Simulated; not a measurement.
InSb:
```cif
data_InSb
_chemical_formula_sum 'In1 Sb1'
_space_group_name_H-M_alt 'P 1'
_space_group_IT_number 1
_cell_length_a 4.60973
_cell_length_b 4.60973
_cell_length_c 4.60973
_cell_angle_alpha 60.000
_cell_angle_beta 60.000
_cell_angle_gamma 60.000
loop_
_space_group_symop_operation_xyz
  'x, y, z'
loop_
_atom_site_label
_atom_site_type_symbol
_atom_site_fract_x
_atom_site_fract_y
_atom_site_fract_z
_atom_site_occupancy
In1 In 0.00000 0.00000 0.00000 1
Sb1 Sb 0.75000 0.75000 0.75000 1
```

Relaxed with PBEsol.

### Question
Which orbitals make up the states near the Fermi level in DFT-PBEsol with PAW potentials?

### Answer
Within 0.5 eV of the Fermi level: Sb 5p 77 %, In 5p 19 %. Projections are on Löwdin-orthogonalised atomic valence shells; empty p or d shells of many metals are not among them.

### Question
Tabulate the density of states.

### Answer
States/eV per cell of 2 atoms, in 0.25 eV bins, energy from the Fermi level.

```
E (eV)  total  Sb 5p  In 5p  In 5s
------  -----  -----  -----  -----
-7.85    0.00   0.00   0.00   0.00
-7.60    0.00   0.00   0.00   0.00
-7.35    0.00   0.00   0.00   0.00
-7.10    0.00   0.00   0.00   0.00
-6.85    0.00   0.00   0.00   0.00
-6.60    0.00   0.00   0.00   0.00
-6.35    0.00   0.00   0.00   0.00
-6.10    0.00   0.00   0.00   0.00
-5.85    0.61   0.25   0.00   0.35
-5.60    2.33   0.92   0.14   1.16
-5.35    1.39   0.55   0.12   0.62
-5.10    0.83   0.33   0.07   0.35
-4.85    0.60   0.23   0.05   0.24
-4.60    0.46   0.18   0.04   0.18
-4.35    0.36   0.14   0.03   0.13
-4.10    0.30   0.12   0.02   0.11
-3.85    0.24   0.09   0.02   0.08
-3.60    0.20   0.08   0.02   0.07
-3.35    0.16   0.06   0.01   0.05
-3.10    0.81   0.43   0.29   0.05
-2.85    1.68   0.94   0.63   0.06
-2.60    1.42   0.80   0.51   0.07
-2.35    1.67   0.97   0.59   0.06
-2.10    2.02   1.22   0.70   0.05
-1.85    1.90   1.18   0.63   0.05
-1.60    1.79   1.15   0.57   0.04
-1.35    1.69   1.12   0.51   0.03
-1.10    1.57   1.09   0.44   0.02
-0.85    0.96   0.68   0.25   0.01
-0.60    0.59   0.43   0.13   0.01
-0.35    0.35   0.27   0.07   0.00
-0.10    0.10   0.08   0.02   0.00
0.15     0.00   0.00   0.00   0.00
0.40     0.01   0.00   0.00   0.00
0.65     0.13   0.03   0.03   0.04
0.90     0.32   0.09   0.08   0.10
1.15     0.53   0.16   0.13   0.15
1.40     1.12   0.34   0.32   0.27
1.65     1.98   0.64   0.57   0.45
1.90     2.14   0.71   0.61   0.47
2.15     1.23   0.41   0.34   0.25
2.40     1.13   0.32   0.40   0.18
2.65     0.98   0.25   0.42   0.13
2.90     0.99   0.23   0.49   0.10
3.15     1.00   0.22   0.56   0.07
3.40     1.95   0.45   1.10   0.08
3.65     2.04   0.50   1.11   0.08
3.90     1.40   0.37   0.76   0.06
4.15     1.56   0.42   0.77   0.06
4.40     2.12   0.54   0.97   0.06
4.65     1.81   0.44   0.81   0.05
```

Space group F-43m (zinc blende). The PBEsol relaxation kept the symmetry of its start. The measured gap is 0.26 eV (E0, Γ; static lattice; as given in arXiv:2302.06325), which this level misses. Spin–orbit coupling is left out wherever it is not named.

Potentials: the earlier of the program's two PAW sets. The files were generated under PBE; for other functionals the program regenerates the frozen cores, and for LDA and PBEsol the local potential too.
